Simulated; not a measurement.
**AlCO (quartet): SPW92, PBE, r2SCAN, PBE0, B3LYP over vertical spin and charge gaps and displaced geometries, cc-pVDZ**

How well do these functionals follow the top wave-function level for AlCO (quartet) over vertical spin and charge gaps and displaced geometries?

The runs use an electronic-structure code, Gaussian basis; cc-pVDZ, all electrons in the functionals.

The runs, in order: SPW92, PBE, r2SCAN, PBE0, B3LYP, at charge 0, quartet; charge 0, doublet; charge 0, sextet; charge 1, triplet; charge 1, quintet; displaced geometry v1; displaced geometry v2 (not every functional at every point).

28 further runs of the same task are left out: 2 for a known fault of the program, 8 that didn't finish, 18 set aside as unsound or not needed.

## (1) What is computed

The geometry is a PBE0/def2-TZVP stationary point (not a proven minimum).

3 atoms, charge 0, spin multiplicity 4.

Atoms are counted from 1 here; the program's logs count them from 0.

Bond lengths: Al1–C2 1.847 Å, C2–O3 1.158 Å. Angles: Al1–C2–O3 180.0°.

No dispersion term is added. B3LYP takes the VWN-RPA correlation.

The geometry shown and the zero of energy belong to the point charge 0, quartet. The yardstick, UCCSDT(Q), and other wave-function levels (R restricted, U unrestricted, valence and pair active spaces) come from earlier runs.

## (2) SPW92, charge 0, quartet

The input, in.yaml:

```yaml
crystal:
  periodic: [false, false, false]
  atoms:
    - {symbol: Al, position_ang: [0.000000, 0.000000, 1.617200]}
    - {symbol: C, position_ang: [0.000000, 0.000000, -0.229400]}
    - {symbol: O, position_ang: [0.000000, 0.000000, -1.387800]}
basis:
  gaussian: {orbitals: cc-pVDZ}
magnetization: {spin_polarized: true, initial_magnetization: 3}
hamiltonian: {xc: {name: SPW92}}
```

The run is started by

```
dft run in.yaml --threads 1 --pin off --events-out ev --progress --plain --max-ram 2393MiB
```

What it wrote (excerpt; [...] marks lines left out):

```text
Functional definition: SPW92
  name "SPW92"
  cite "Dirac, Proc. Camb. Phil. Soc. 26, 376 (1930) doi:10.1017/S0305004100016108"
  cite "Slater, Phys. Rev. 81, 385 (1951) doi:10.1103/PhysRev.81.385"
  cite "Perdew & Wang, Phys. Rev. B 45, 13244 (1992) doi:10.1103/PhysRevB.45.13244"
[...]
568 factors; their error is unknown
[...]
mean field -9624.94313861 eV, -353.7101363231 hartree, gradient 1.3e-5 eV, S^2 3.750582; 0 other end points of the search recorded, 0 dependent functions left out
reference -9624.94316350 eV, -353.7101372380 hartree; 15, 12 occupied and 31, 34 virtual orbitals, 568 factors
Total energy: -9624.94316350 eV, -353.7101372380 hartree
```

It took 0.45 s on 1 thread of Arm Neoverse V2, shared host.

From the report: ⟨S²⟩ of the determinant 3.751 (pure quartet: 3.75).

## (3) SPW92, charge 1, triplet

in.yaml, as its differences from that of step 2:

```diff
@@ -8,3 +8,4 @@
   gaussian: {orbitals: cc-pVDZ}
-magnetization: {spin_polarized: true, initial_magnetization: 3}
+total_charge: 1
+magnetization: {spin_polarized: true, initial_magnetization: 2}
 hamiltonian: {xc: {name: SPW92}}
```

Launched as before.

What it wrote (excerpt; [...] marks lines left out):

```text
Functional definition: SPW92
  name "SPW92"
  cite "Dirac, Proc. Camb. Phil. Soc. 26, 376 (1930) doi:10.1017/S0305004100016108"
  cite "Slater, Phys. Rev. 81, 385 (1951) doi:10.1103/PhysRev.81.385"
  cite "Perdew & Wang, Phys. Rev. B 45, 13244 (1992) doi:10.1103/PhysRevB.45.13244"
[...]
568 factors; their error is unknown
[...]
mean field -9617.28418468 eV, -353.4286749576 hartree, gradient 6.2e-5 eV, S^2 2.000569; 4 other end points of the search recorded, 0 dependent functions left out
reference -9617.28421108 eV, -353.4286759279 hartree; 14, 12 occupied and 32, 34 virtual orbitals, 568 factors
Total energy: -9617.28421108 eV, -353.4286759279 hartree
```

It took 1.1 s on 1 thread of Arm Neoverse V2, shared host.

From the report: ⟨S²⟩ of the determinant 2.001 (pure triplet: 2.00).

From charge 0, quartet: +176.6 kcal/mol.

## (4) PBE, charge 0, quartet

in.yaml, as its differences from that of step 3:

```diff
@@ -8,4 +8,4 @@
   gaussian: {orbitals: cc-pVDZ}
-total_charge: 1
-magnetization: {spin_polarized: true, initial_magnetization: 2}
-hamiltonian: {xc: {name: SPW92}}
+magnetization: {spin_polarized: true, initial_magnetization: 3}
+hamiltonian: {xc: {name: PBE}}
+output: {orbitals: {seedname: orbitals}}
```

Launched as before.

What it wrote (excerpt; [...] marks lines left out):

```text
Functional definition: PBE
  name "PBE"
  cite "Perdew, Burke & Ernzerhof, Phys. Rev. Lett. 77, 3865 (1996) doi:10.1103/PhysRevLett.77.3865"
  parent pbe
[...]
568 factors; their error is unknown
[...]
mean field -9670.85026019 eV, -355.3971919243 hartree, gradient 1.8e-5 eV, S^2 3.750768; 0 other end points of the search recorded, 0 dependent functions left out
reference -9670.85029201 eV, -355.3971930935 hartree; 15, 12 occupied and 31, 34 virtual orbitals, 568 factors
Total energy: -9670.85029201 eV, -355.3971930935 hartree
```

Run time: 0.84 s. Hardware: 1 thread of Arm Neoverse V2, shared host.

From the report: ⟨S²⟩ of the determinant 3.751 (pure quartet: 3.75).

## (5) PBE, charge 0, doublet

in.yaml, as its differences from that of step 4:

```diff
@@ -8,3 +8,3 @@
   gaussian: {orbitals: cc-pVDZ}
-magnetization: {spin_polarized: true, initial_magnetization: 3}
+magnetization: {spin_polarized: true, initial_magnetization: 1}
 hamiltonian: {xc: {name: PBE}}
```

Same command.

What it wrote (excerpt; [...] marks lines left out):

```text
Functional definition: PBE
  name "PBE"
  cite "Perdew, Burke & Ernzerhof, Phys. Rev. Lett. 77, 3865 (1996) doi:10.1103/PhysRevLett.77.3865"
  parent pbe
[...]
568 factors; their error is unknown
[...]
mean field -9671.78177206 eV, -355.4314243542 hartree, gradient 1.4e-5 eV, S^2 0.753647; 11 other end points of the search recorded, 0 dependent functions left out
reference -9671.78180031 eV, -355.4314253924 hartree; 14, 13 occupied and 32, 33 virtual orbitals, 568 factors
Total energy: -9671.78180031 eV, -355.4314253924 hartree
```

Wall time 5.5 s (1 thread of Arm Neoverse V2, shared host).

From the report: ⟨S²⟩ of the determinant 0.754 (pure doublet: 0.75).

From charge 0, quartet: -21.5 kcal/mol.

## (6) PBE, charge 0, sextet

in.yaml, as its differences from that of step 5:

```diff
@@ -8,3 +8,3 @@
   gaussian: {orbitals: cc-pVDZ}
-magnetization: {spin_polarized: true, initial_magnetization: 1}
+magnetization: {spin_polarized: true, initial_magnetization: 5}
 hamiltonian: {xc: {name: PBE}}
```

The command is unchanged.

What it wrote (excerpt; [...] marks lines left out):

```text
Functional definition: PBE
  name "PBE"
  cite "Perdew, Burke & Ernzerhof, Phys. Rev. Lett. 77, 3865 (1996) doi:10.1103/PhysRevLett.77.3865"
  parent pbe
[...]
568 factors; their error is unknown
[...]
mean field -9662.21949188 eV, -355.0800170390 hartree, gradient 1.5e-5 eV, S^2 8.754441; 11 other end points of the search recorded, 0 dependent functions left out
reference -9662.21952301 eV, -355.0800181829 hartree; 16, 11 occupied and 30, 35 virtual orbitals, 568 factors
Total energy: -9662.21952301 eV, -355.0800181829 hartree
```

Run time: 5.5 s. Hardware: 1 thread of Arm Neoverse V2, shared host.

From the report: ⟨S²⟩ of the determinant 8.754 (pure sextet: 8.75).

From charge 0, quartet: +199.0 kcal/mol.

## (7) PBE, charge 1, triplet

in.yaml, as its differences from that of step 6:

```diff
@@ -8,3 +8,4 @@
   gaussian: {orbitals: cc-pVDZ}
-magnetization: {spin_polarized: true, initial_magnetization: 5}
+total_charge: 1
+magnetization: {spin_polarized: true, initial_magnetization: 2}
 hamiltonian: {xc: {name: PBE}}
```

Launched as before.

What it wrote (excerpt; [...] marks lines left out):

```text
Functional definition: PBE
  name "PBE"
  cite "Perdew, Burke & Ernzerhof, Phys. Rev. Lett. 77, 3865 (1996) doi:10.1103/PhysRevLett.77.3865"
  parent pbe
[...]
568 factors; their error is unknown
[...]
mean field -9663.29693717 eV, -355.1196124229 hartree, gradient 3.3e-5 eV, S^2 2.000792; 4 other end points of the search recorded, 0 dependent functions left out
reference -9663.29697012 eV, -355.1196136338 hartree; 14, 12 occupied and 32, 34 virtual orbitals, 568 factors
Total energy: -9663.29697012 eV, -355.1196136338 hartree
```

Run time: 2.7 s. Hardware: 1 thread of Arm Neoverse V2, shared host.

From the report: ⟨S²⟩ of the determinant 2.001 (pure triplet: 2.00).

From charge 0, quartet: +174.2 kcal/mol.

## (8) PBE, charge 1, quintet

in.yaml, as its differences from that of step 7:

```diff
@@ -9,3 +9,3 @@
 total_charge: 1
-magnetization: {spin_polarized: true, initial_magnetization: 2}
+magnetization: {spin_polarized: true, initial_magnetization: 4}
 hamiltonian: {xc: {name: PBE}}
```

Same command.

What it wrote (excerpt; [...] marks lines left out):

```text
Functional definition: PBE
  name "PBE"
  cite "Perdew, Burke & Ernzerhof, Phys. Rev. Lett. 77, 3865 (1996) doi:10.1103/PhysRevLett.77.3865"
  parent pbe
[...]
568 factors; their error is unknown
[...]
mean field -9657.22334597 eV, -354.8964120634 hartree, gradient 3.5e-5 eV, S^2 6.003451; 9 other end points of the search recorded, 0 dependent functions left out
reference -9657.22337963 eV, -354.8964133001 hartree; 15, 11 occupied and 31, 35 virtual orbitals, 568 factors
Total energy: -9657.22337963 eV, -354.8964133001 hartree
```

Run time: 3.4 s. Hardware: 1 thread of Arm Neoverse V2, shared host.

From the report: ⟨S²⟩ of the determinant 6.003 (pure quintet: 6.00).

From charge 0, quartet: +314.2 kcal/mol.

## (9) PBE, displaced geometry v1

The input, in.yaml:

```yaml
crystal:
  periodic: [false, false, false]
  atoms:
    - {symbol: Al, position_ang: [-0.015433, -0.009008, 1.638840]}
    - {symbol: C, position_ang: [-0.016266, -0.025151, -0.218913]}
    - {symbol: O, position_ang: [0.031698, 0.034159, -1.419927]}
basis:
  gaussian: {orbitals: cc-pVDZ}
magnetization: {spin_polarized: true, initial_magnetization: 3}
hamiltonian: {xc: {name: PBE}}
output: {orbitals: {seedname: orbitals}}
```

Same command.

What it wrote (excerpt; [...] marks lines left out):

```text
Functional definition: PBE
  name "PBE"
  cite "Perdew, Burke & Ernzerhof, Phys. Rev. Lett. 77, 3865 (1996) doi:10.1103/PhysRevLett.77.3865"
  parent pbe
[...]
568 factors; their error is unknown
[...]
mean field -9670.86029466 eV, -355.3975606843 hartree, gradient 2.9e-5 eV, S^2 3.750840; 0 other end points of the search recorded, 0 dependent functions left out
reference -9670.86032673 eV, -355.3975618627 hartree; 15, 12 occupied and 31, 34 virtual orbitals, 568 factors
Total energy: -9670.86032673 eV, -355.3975618627 hartree
```

Run time: 0.9 s. Hardware: 1 thread of Arm Neoverse V2, shared host.

From the report: ⟨S²⟩ of the determinant 3.751 (pure quartet: 3.75).

From charge 0, quartet: -0.2 kcal/mol.

## (10) PBE, displaced geometry v2

The input, in.yaml:

```yaml
crystal:
  periodic: [false, false, false]
  atoms:
    - {symbol: Al, position_ang: [0.084376, 0.005225, 1.612198]}
    - {symbol: C, position_ang: [-0.080498, 0.013599, -0.222809]}
    - {symbol: O, position_ang: [-0.003878, -0.018825, -1.389389]}
basis:
  gaussian: {orbitals: cc-pVDZ}
magnetization: {spin_polarized: true, initial_magnetization: 3}
hamiltonian: {xc: {name: PBE}}
output: {orbitals: {seedname: orbitals}}
```

Same command.

What it wrote (excerpt; [...] marks lines left out):

```text
Functional definition: PBE
  name "PBE"
  cite "Perdew, Burke & Ernzerhof, Phys. Rev. Lett. 77, 3865 (1996) doi:10.1103/PhysRevLett.77.3865"
  parent pbe
[...]
568 factors; their error is unknown
[...]
mean field -9670.83879194 eV, -355.3967704738 hartree, gradient 6.3e-6 eV, S^2 3.750804; 0 other end points of the search recorded, 0 dependent functions left out
reference -9670.83882371 eV, -355.3967716413 hartree; 15, 12 occupied and 31, 34 virtual orbitals, 568 factors
Total energy: -9670.83882371 eV, -355.3967716413 hartree
```

Run time: 0.9 s. Hardware: 1 thread of Arm Neoverse V2, shared host.

From the report: ⟨S²⟩ of the determinant 3.751 (pure quartet: 3.75).

From charge 0, quartet: +0.3 kcal/mol.

## (11) r2SCAN, charge 0, quartet

The input, in.yaml:

```yaml
crystal:
  periodic: [false, false, false]
  atoms:
    - {symbol: Al, position_ang: [0.000000, 0.000000, 1.617200]}
    - {symbol: C, position_ang: [0.000000, 0.000000, -0.229400]}
    - {symbol: O, position_ang: [0.000000, 0.000000, -1.387800]}
basis:
  gaussian: {orbitals: cc-pVDZ}
magnetization: {spin_polarized: true, initial_magnetization: 3}
hamiltonian: {xc: {name: r2SCAN}}
```

Same command.

What it wrote (excerpt; [...] marks lines left out):

```text
Functional definition: r2SCAN
  name "r2SCAN"
  cite "Furness, Kaplan, Ning, Perdew & Sun, J. Phys. Chem. Lett. 11, 8208 (2020) doi:10.1021/acs.jpclett.0c02405"
  cite "Furness, Kaplan, Ning, Perdew & Sun, J. Phys. Chem. Lett. 11, 9248 (2020) doi:10.1021/acs.jpclett.0c03077"
  parent r2scan
[...]
568 factors; their error is unknown
[...]
mean field -9675.73064921 eV, -355.5765429127 hartree, gradient 1.6e-5 eV, S^2 3.752158; 0 other end points of the search recorded, 0 dependent functions left out
reference -9675.73066100 eV, -355.5765433459 hartree; 15, 12 occupied and 31, 34 virtual orbitals, 568 factors
Total energy: -9675.73066100 eV, -355.5765433459 hartree
```

It took 2.2 s on 1 thread of Arm Neoverse V2, shared host.

From the report: ⟨S²⟩ of the determinant 3.752 (pure quartet: 3.75).

## (12) r2SCAN, charge 0, doublet

in.yaml, as its differences from that of step 11:

```diff
@@ -8,3 +8,4 @@
   gaussian: {orbitals: cc-pVDZ}
-magnetization: {spin_polarized: true, initial_magnetization: 3}
+magnetization: {spin_polarized: true, initial_magnetization: 1}
 hamiltonian: {xc: {name: r2SCAN}}
+output: {forces: true}
```

The command is unchanged.

What it wrote:

```text
Functional definition: r2SCAN
  name "r2SCAN"
  cite "Furness, Kaplan, Ning, Perdew & Sun, J. Phys. Chem. Lett. 11, 8208 (2020) doi:10.1021/acs.jpclett.0c02405"
  cite "Furness, Kaplan, Ning, Perdew & Sun, J. Phys. Chem. Lett. 11, 9248 (2020) doi:10.1021/acs.jpclett.0c03077"
  parent r2scan
  parameter k0 = 0.174
  parameter k1 = 0.065
  parameter a1 = 4.9479
  exchange = r2scan_x(k0 = k0, k1 = k1, a1 = a1)
  correlation = r2scan_c
568 factors; their error is unknown
mean field evaluation 1: about -9674.3587 eV, gradient 2.0e1 eV
mean field evaluation 2: about -9668.2733 eV, gradient 4.2e1 eV
mean field evaluation 4: about -9676.3755 eV, gradient 2.3e0 eV
mean field evaluation 8: about -9676.4252 eV, gradient 2.8e-2 eV
mean field evaluation 16: about -9676.3912 eV, gradient 9.7e-5 eV
mean field evaluation 32: about -9676.3928 eV, gradient 3.5e-5 eV
mean field evaluation 64: about -9673.7313 eV, gradient 1.1e1 eV
mean field evaluation 96: about -9673.0150 eV, gradient 1.2e1 eV
mean field -9676.39278108 eV, -355.6008758100 hartree, gradient 5.0e-6 eV, S^2 0.827634; 14 other end points of the search recorded, 0 dependent functions left out
the calculation of the forces begins
reference -9676.39279199 eV, -355.6008762111 hartree; 14, 13 occupied and 32, 33 virtual orbitals, 568 factors
WARN: the results are in doubt because the forces break the atoms' symmetry
Total energy: -9676.39279199 eV, -355.6008762111 hartree
Atom 0 at     0.000000     0.000000     1.617200 Å, force    -0.003969     0.000000     3.417885 eV/Å
Atom 1 at     0.000000     0.000000    -0.229400 Å, force     0.010296    -0.000000    -2.566988 eV/Å
Atom 2 at     0.000000     0.000000    -1.387800 Å, force    -0.006327     0.000000    -0.850897 eV/Å
Dipole moment:    -0.003056     0.000000    -0.171567 e Å
In doubt: the forces break the atoms' symmetry
```

Run time: 18 s. Hardware: 1 thread of Arm Neoverse V2, shared host.

From the report: ⟨S²⟩ of the determinant 0.828 (pure doublet: 0.75). Mind the lines of doubt at the end of the log.

From charge 0, quartet: -15.3 kcal/mol.

## (13) r2SCAN, charge 0, sextet

in.yaml, as its differences from that of step 12:

```diff
@@ -8,4 +8,3 @@
   gaussian: {orbitals: cc-pVDZ}
-magnetization: {spin_polarized: true, initial_magnetization: 1}
+magnetization: {spin_polarized: true, initial_magnetization: 5}
 hamiltonian: {xc: {name: r2SCAN}}
-output: {forces: true}
```

The command is unchanged.

What it wrote (excerpt; [...] marks lines left out):

```text
Functional definition: r2SCAN
  name "r2SCAN"
  cite "Furness, Kaplan, Ning, Perdew & Sun, J. Phys. Chem. Lett. 11, 8208 (2020) doi:10.1021/acs.jpclett.0c02405"
  cite "Furness, Kaplan, Ning, Perdew & Sun, J. Phys. Chem. Lett. 11, 9248 (2020) doi:10.1021/acs.jpclett.0c03077"
  parent r2scan
[...]
568 factors; their error is unknown
[...]
mean field -9667.45374124 eV, -355.2723721549 hartree, gradient 1.8e-5 eV, S^2 8.759321; 10 other end points of the search recorded, 0 dependent functions left out
reference -9667.45375296 eV, -355.2723725858 hartree; 16, 11 occupied and 30, 35 virtual orbitals, 568 factors
Total energy: -9667.45375296 eV, -355.2723725858 hartree
```

It took 12 s on 1 thread of Arm Neoverse V2, shared host.

From the report: ⟨S²⟩ of the determinant 8.759 (pure sextet: 8.75).

From charge 0, quartet: +190.9 kcal/mol.

## (14) r2SCAN, charge 1, triplet

in.yaml, as its differences from that of step 13:

```diff
@@ -8,3 +8,5 @@
   gaussian: {orbitals: cc-pVDZ}
-magnetization: {spin_polarized: true, initial_magnetization: 5}
+total_charge: 1
+magnetization: {spin_polarized: true, initial_magnetization: 2}
 hamiltonian: {xc: {name: r2SCAN}}
+output: {forces: true}
```

The command is unchanged.

What it wrote:

```text
Functional definition: r2SCAN
  name "r2SCAN"
  cite "Furness, Kaplan, Ning, Perdew & Sun, J. Phys. Chem. Lett. 11, 8208 (2020) doi:10.1021/acs.jpclett.0c02405"
  cite "Furness, Kaplan, Ning, Perdew & Sun, J. Phys. Chem. Lett. 11, 9248 (2020) doi:10.1021/acs.jpclett.0c03077"
  parent r2scan
  parameter k0 = 0.174
  parameter k1 = 0.065
  parameter a1 = 4.9479
  exchange = r2scan_x(k0 = k0, k1 = k1, a1 = a1)
  correlation = r2scan_c
568 factors; their error is unknown
mean field evaluation 1: about -9635.7579 eV, gradient 6.7e1 eV
mean field evaluation 2: about -9285.3145 eV, gradient 1.6e2 eV
mean field evaluation 4: about -9653.6292 eV, gradient 6.1e1 eV
mean field evaluation 8: about -9668.0816 eV, gradient 1.2e-1 eV
mean field evaluation 16: about -9668.0527 eV, gradient 9.3e-4 eV
mean field evaluation 32: about -9668.0527 eV, gradient 1.7e-5 eV
mean field evaluation 64: about -9667.8083 eV, gradient 3.2e0 eV
mean field -9668.05266125 eV, -355.2943820596 hartree, gradient 2.5e-5 eV, S^2 2.001546; 4 other end points of the search recorded, 0 dependent functions left out
the calculation of the forces begins
reference -9668.05267322 eV, -355.2943824994 hartree; 14, 12 occupied and 32, 34 virtual orbitals, 568 factors
Total energy: -9668.05267322 eV, -355.2943824994 hartree
Atom 0 at     0.000000     0.000000     1.617200 Å, force     0.000000     0.000000     1.865301 eV/Å
Atom 1 at     0.000000     0.000000    -0.229400 Å, force     0.000000    -0.000000    -3.111562 eV/Å
Atom 2 at     0.000000     0.000000    -1.387800 Å, force    -0.000000     0.000000     1.246261 eV/Å
Dipole moment:    -0.000000    -0.000000     1.039996 e Å
```

Run time: 8.5 s. Hardware: 1 thread of Arm Neoverse V2, shared host.

From the report: ⟨S²⟩ of the determinant 2.002 (pure triplet: 2.00).

From charge 0, quartet: +177.1 kcal/mol.

## (15) r2SCAN, charge 1, quintet

in.yaml, as its differences from that of step 14:

```diff
@@ -9,3 +9,3 @@
 total_charge: 1
-magnetization: {spin_polarized: true, initial_magnetization: 2}
+magnetization: {spin_polarized: true, initial_magnetization: 4}
 hamiltonian: {xc: {name: r2SCAN}}
```

Launched as before.

What it wrote:

```text
Functional definition: r2SCAN
  name "r2SCAN"
  cite "Furness, Kaplan, Ning, Perdew & Sun, J. Phys. Chem. Lett. 11, 8208 (2020) doi:10.1021/acs.jpclett.0c02405"
  cite "Furness, Kaplan, Ning, Perdew & Sun, J. Phys. Chem. Lett. 11, 9248 (2020) doi:10.1021/acs.jpclett.0c03077"
  parent r2scan
  parameter k0 = 0.174
  parameter k1 = 0.065
  parameter a1 = 4.9479
  exchange = r2scan_x(k0 = k0, k1 = k1, a1 = a1)
  correlation = r2scan_c
568 factors; their error is unknown
mean field evaluation 1: about -9642.7776 eV, gradient 5.9e1 eV
mean field evaluation 2: about -9381.9783 eV, gradient 1.5e2 eV
mean field evaluation 4: about -9644.9434 eV, gradient 6.3e1 eV
mean field evaluation 8: about -9662.2157 eV, gradient 5.4e0 eV
mean field evaluation 16: about -9662.3482 eV, gradient 6.5e-4 eV
mean field evaluation 32: about -9661.1539 eV, gradient 6.5e-4 eV
mean field -9662.34819622 eV, -355.0847468362 hartree, gradient 2.2e-5 eV, S^2 6.007414; 4 other end points of the search recorded, 0 dependent functions left out
the calculation of the forces begins
reference -9662.34820857 eV, -355.0847472900 hartree; 15, 11 occupied and 31, 35 virtual orbitals, 568 factors
Total energy: -9662.34820857 eV, -355.0847472900 hartree
Atom 0 at     0.000000     0.000000     1.617200 Å, force    -0.000000     0.000000     0.113339 eV/Å
Atom 1 at     0.000000     0.000000    -0.229400 Å, force    -0.000000    -0.000000    16.044129 eV/Å
Atom 2 at     0.000000     0.000000    -1.387800 Å, force     0.000000     0.000000   -16.157468 eV/Å
Dipole moment:    -0.000000     0.000000     0.714554 e Å
```

It took 8.5 s on 1 thread of Arm Neoverse V2, shared host.

From the report: ⟨S²⟩ of the determinant 6.007 (pure quintet: 6.00).

From charge 0, quartet: +308.6 kcal/mol.

## (16) r2SCAN, displaced geometry v1

The input, in.yaml:

```yaml
crystal:
  periodic: [false, false, false]
  atoms:
    - {symbol: Al, position_ang: [-0.015433, -0.009008, 1.638840]}
    - {symbol: C, position_ang: [-0.016266, -0.025151, -0.218913]}
    - {symbol: O, position_ang: [0.031698, 0.034159, -1.419927]}
basis:
  gaussian: {orbitals: cc-pVDZ}
magnetization: {spin_polarized: true, initial_magnetization: 3}
hamiltonian: {xc: {name: r2SCAN}}
```

Same command.

What it wrote (excerpt; [...] marks lines left out):

```text
Functional definition: r2SCAN
  name "r2SCAN"
  cite "Furness, Kaplan, Ning, Perdew & Sun, J. Phys. Chem. Lett. 11, 8208 (2020) doi:10.1021/acs.jpclett.0c02405"
  cite "Furness, Kaplan, Ning, Perdew & Sun, J. Phys. Chem. Lett. 11, 9248 (2020) doi:10.1021/acs.jpclett.0c03077"
  parent r2scan
[...]
568 factors; their error is unknown
[...]
mean field -9675.69441491 eV, -355.5752113269 hartree, gradient 1.1e-5 eV, S^2 3.752417; 0 other end points of the search recorded, 0 dependent functions left out
reference -9675.69442650 eV, -355.5752117527 hartree; 15, 12 occupied and 31, 34 virtual orbitals, 568 factors
Total energy: -9675.69442650 eV, -355.5752117527 hartree
```

It took 2.2 s on 1 thread of Arm Neoverse V2, shared host.

From the report: ⟨S²⟩ of the determinant 3.752 (pure quartet: 3.75).

From charge 0, quartet: +0.8 kcal/mol.

[end of part 1 of 3]
